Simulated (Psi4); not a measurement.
# CH2F2 (difluoromethane), run twice

Wanted: the response to a field of CH2F2 (difluoromethane), SOGGA11/aug-cc-pVDZ (DKH2, density fitting).

The results are computed with Psi4 1.11.

1 further run of the same task is left out (set aside as unsound or not needed).

**What was measured.**

NIST CCCBDB quotes, for the gas: dipole moment 1.97 D; mean polarisability 18.63 bohr³.

The results are compared with them further down.

## (1) The structure to begin with

The species is CH2F2 (5 atoms), meant as a singlet with charge 0. As SMILES, `FCF`. The coordinates come from a PBE0-D4/def2-TZVP relaxation.

Bond lengths: F1–C2 1.351 Å, C2–F3 1.351 Å, C2–H4 1.093 Å, C2–H5 1.094 Å. Angles: F1–C2–F3 108.6°, F1–C2–H4 108.8°, F1–C2–H5 108.8°, F3–C2–H4 108.8°, F3–C2–H5 108.8°, H4–C2–H5 113.0°.

## (2) First attempt

Input file input.inp:

```
memory 1.6 GB

molecule {
  0 1
  F     -1.073300     0.191200     0.698300
  C      0.010100    -0.016900    -0.082300
  F      1.090500    -0.179200     0.713200
  H     -0.142700    -0.932900    -0.659500
  H      0.165300     0.864200    -0.711100
  units bohr
}

set globals {
  basis aug-cc-pVDZ
  reference rks
  maxiter 60
  relativistic dkh
  dkh_order 2
}

energy_value, wavefunction = properties('sogga11', properties=['dipole_polarizabilities'], return_wfn=True)
```

Run with:

```console
$ psi4 -n 1 input.inp input.out
```

input.out:

```text
Psi4 1.11 release

   => Loading Basis Set <=

    Name: AUG-CC-PVDZ
    Role: ORBITAL
    Keyword: BASIS

         ---------------------------------------------------------
                                   SCF
                              RKS Reference
                        1 Threads,   1525 MiB Core
         ---------------------------------------------------------

  ==> Geometry <==

    Molecular point group: c1
    Full point group: C1

    Geometry (in Bohr), charge = 0, multiplicity = 1:

       Center              X                  Y                   Z               Mass
    ------------   -----------------  -----------------  -----------------  -----------------
         F           -1.082350704635     0.192047042128     0.228271803451    18.998403162730
         C            0.001049295365    -0.016052957872    -0.552328196549    12.000000000000
         F            1.081449295365    -0.178352957872     0.243171803451    18.998403162730
         H           -0.151750704635    -0.932052957872    -1.129528196549     1.007825032230
         H            0.156249295365     0.865047042128    -1.181128196549     1.007825032230

  Running in c1 symmetry.

[... 76 lines left out ...]
    Weights Tolerance      =       1.00E-15
[... 65 lines left out ...]
   @DF-RKS iter   1:  -232.96260056193580    7.23029e+00   2.33747e-02 ADIIS/DIIS
[... 2 lines left out ...]
   @DF-RKS iter   4:  -234.15516398285479   -8.01359e-02   1.63449e-03 ADIIS/DIIS
[... 2 lines left out ...]
   @DF-RKS iter   7:  -234.16721285305786   -2.26187e-03   5.63967e-04 ADIIS/DIIS
[... 3 lines left out ...]
   @DF-RKS iter  51:  -234.17013829429825    6.52307e-05   2.88774e-04 ADIIS/DIIS
[... 2 lines left out ...]
   @DF-RKS iter  54:  -234.16893430124401   -7.36024e-05   3.83976e-04 ADIIS/DIIS
[... 2 lines left out ...]
   @DF-RKS iter  57:  -234.16734765386266    9.16587e-04   4.78106e-04 ADIIS/DIIS
[... 2 lines left out ...]
   @DF-RKS iter  60:  -234.16574436967204    2.66567e-03   9.98299e-04 ADIIS/DIIS
[... 1 line left out ...]
PsiException: Could not converge SCF iterations in 60 iterations.

  Failed to converge.

psi4.driver.p4util.exceptions.SCFConvergenceError: Could not converge SCF iterations in 60 iterations.

Printing out the relevant lines from the Psithon --> Python processed input file:
    core.set_global_option("BASIS", "aug-cc-pVDZ")
    core.set_global_option("REFERENCE", "rks")
    core.set_global_option("MAXITER", 60)
    core.set_global_option("RELATIVISTIC", "dkh")
    core.set_global_option("DKH_ORDER", 2)
--> energy_value, wavefunction = properties('sogga11', properties=['dipole_polarizabilities'], return_wfn=True)

!------------------------------------------------------!
!                                                      !
!  Could not converge SCF iterations in 60 iterations. !
!                                                      !
!------------------------------------------------------!

    Psi4 run time: 0:00:17.01
```

Wall time 18 s (1 thread of Intel Xeon Platinum 8488C (Sapphire Rapids), shared host); peak memory 0.5 GiB.

## (3) Reading the log

The iterations ended before the threshold was met.

The log says `Could not converge SCF iterations in 60 iterations.`. What is wrong: the coordinates are read in the wrong unit, so the molecule is scaled by the ratio of bohr to ångström. As the program read them, the closest atoms are 0.58 Å apart, against 1.09 Å in the sound input.

## (4) The mended input

Input file ch2f2.inp:

```
memory 1600 mb

molecule geom {
  0 1
  F     -2.02824305     0.36131564     1.31959575
  C      0.01908623    -0.03193637    -0.15552446
  F      2.06074634    -0.33863892     1.34775267
  H     -0.26966392    -1.76292550    -1.24627438
  H      0.31237173     1.63310132    -1.34378425
  units au
}

set basis aug-cc-pVDZ
set reference rks
set relativistic dkh
set dkh_order 2

e_tot = properties('sogga11', properties=['dipole_polarizabilities'])
```

Run with:

```console
$ psi4 -n 1 ch2f2.inp ch2f2.out
```

ch2f2.out:

```text
[...]
  Running in c1 symmetry.
[...]
  Nuclear repulsion =   77.468210557766199
[...]
  Multiplicity = 1
[...]
  Nalpha       = 13
  Nbeta        = 13
[...]
    Number of basis functions: 87
[...]
   @DF-RKS iter   1:  -239.04130363304617   -2.19151e-01   6.05357e-03 DIIS/ADIIS
[...]
   @DF-RKS iter  11:  -239.16042615591769   -1.21971e-07   9.40441e-07 DIIS
[...]
    Orbital Energies [Eh]
    ---------------------
    Doubly Occupied:
       1A    -24.324991     2A    -24.324929     3A    -10.066445
       4A     -1.152725     5A     -1.095277     6A     -0.639206
       7A     -0.492435     8A     -0.491417     9A     -0.491029
      10A     -0.359356    11A     -0.357388    12A     -0.342916
      13A     -0.291137
[...]
  @DF-RKS Final Energy:  -239.16042615591769
   => Energetics <=
    Nuclear Repulsion Energy =             77.4682105577661986
    One-Electron Energy =                -485.2766432085767292
    Two-Electron Energy =                 195.7586077272721070
    DFT Exchange-Correlation Energy =     -27.1106012323792847
    Empirical Dispersion Energy =           0.0000000000000000
    VV10 Nonlocal Energy =                  0.0000000000000000
    Total Energy =                       -239.1604261559176905
[...]
 Multipole Moments:
 ------------------------------------------------------------------------------------
     Multipole            Electronic (a.u.)      Nuclear  (a.u.)        Total (a.u.)
 ------------------------------------------------------------------------------------
 L = 1.  Multiply by 2.5417464519 to convert [e a0] to [Debye]
 Dipole X            :         -0.0037711            0.0050676            0.0012965
 Dipole Y            :          0.0573155           -0.0757344           -0.0184189
 Dipole Z            :          1.9780128           -2.6109082           -0.6328954
 Magnitude           :                                                    0.6331647
[...]
```

Wall time 19 s (1 thread of Intel Xeon Platinum 8488C (Sapphire Rapids), shared host); peak memory 0.51 GiB.

## (5) Summary of results

Level: SOGGA11/aug-cc-pVDZ (DKH2, density fitting).

```
                  quantity          value
              total energy  -239.16043 Eh
             dipole moment         1.61 D
               HOMO energy       -7.92 eV
               LUMO energy       -1.59 eV
             HOMO–LUMO gap        6.34 eV
mean static polarisability     19.2 bohr³
```

What this shows: The measured dipole moment is 1.97 D (NIST CCCBDB); the computed value is 0.36 D (18 %) too low. The measured mean polarisability is 18.6 bohr³ (NIST CCCBDB); the computed value is 0.5 bohr³ (2.8 %) too high.
